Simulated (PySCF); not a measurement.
**CHF2CHF2: NMR shifts and spin-spin couplings**

Wanted: the NMR shifts and spin-spin couplings of CHF2CHF2 (`FC(F)C(F)F`), by calculation.

Computed with PySCF 2.14.0, with density-fitted response routines of our own, on a single molecule in the gas phase. Atoms count from 0, in the outputs and in this text.

## (1) The starting structure

8 atoms, charge 0, multiplicity 1; geometry from: GFN2-xTB.

Bonds of the start (Å): F0–C1 1.35, C1–F2 1.35, C1–C3 1.54, C3–F4 1.35, C3–F5 1.35, C1–H6 1.10, C3–H7 1.10.

## (2) NMR shieldings: PBE0/pcSseg-1

Job settings and geometry (Å):

```
{"job": {"kind": "nmr", "xc": "PBE0", "basis": "pcSseg-1"}, "charge": 0, "multiplicity": 1}
F     -1.214278     0.187417     1.254876
C     -0.768013    -0.047844     0.007174
F     -1.287588     0.906239    -0.787014
C      0.770211     0.049789    -0.013363
F      1.218042    -0.179440    -1.261499
F      1.289941    -0.907646     0.776681
H     -1.127279    -1.033111    -0.326033
H      1.128021     1.034006     0.324613
```

With the program's defaults for keys left out, this is: GIAO PBE0/pcSseg-1 NMR shielding, non-relativistic, gas phase.

**Question.** This job is followed by: B3LYP/pcJ-1 indirect spin-spin coupling, non-relativistic, gas phase. Predict these results of the whole session: 13C shifts against TMS (PBE0/pcSseg-1, means over atoms taken as alike); 1H shifts against TMS (PBE0/pcSseg-1, means over atoms taken as alike); 19F shifts against CFCl3 (PBE0/pcSseg-1, means over atoms taken as alike); largest coupling of the table (B3LYP/pcJ-1).

The runs gave:

| quantity | value |
| --- | --- |
| 13C shifts against TMS (PBE0/pcSseg-1, means over atoms taken as alike) | 117.7 ppm |
| 1H shifts against TMS (PBE0/pcSseg-1, means over atoms taken as alike) | 5.97 ppm |
| 19F shifts against CFCl3 (PBE0/pcSseg-1, means over atoms taken as alike) | -152.8 ppm |
| measured, and computed on the same scale | F0 δ -140.2, -152.8 ppm |
| largest coupling of the table (B3LYP/pcJ-1) | 1J(F,C) F0–C1, -308.6 Hz |

In words: At PBE0/pcSseg-1: The widest tensor belongs to F0, F2, F4, F5: span 183 ppm, with a paramagnetic part of -148 ppm. The one measured 19F shift is missed by -12.6 ppm (computed less measured, unscaled). Vibration, temperature and solvent are missing from the calculation, so part of the miss against the measured shifts is not the functional's. In the run at B3LYP/pcJ-1, the largest coupling of the table is F0–C1 (mean over like pairs), -308.6 Hz, of which the Fermi-contact term gives -307.3 Hz. Density functionals describe couplings to fluorine poorly, F–F couplings above all, so those rows are rough.

**Sources of the measured values.**

From G. Saielli, R. Bini, A. Bagno, Computational 19F NMR. 2. Organic compounds, RSC Adv. 2014, ESI (exp. from Berger-Braun-Kalinowski 1994 and Everett 1995): 19F shift of F0, F2, F4, F5 against CFCl3 (phase not stated) -140.2 ppm.

Wall-clock times with 8 atoms in the input: PBE0/pcSseg-1 NMR shielding, 12 s; B3LYP/pcJ-1 indirect spin-spin coupling, 33 s. They ran on one thread (processor not recorded). The times give a sense of scale, and aren't a controlled comparison.
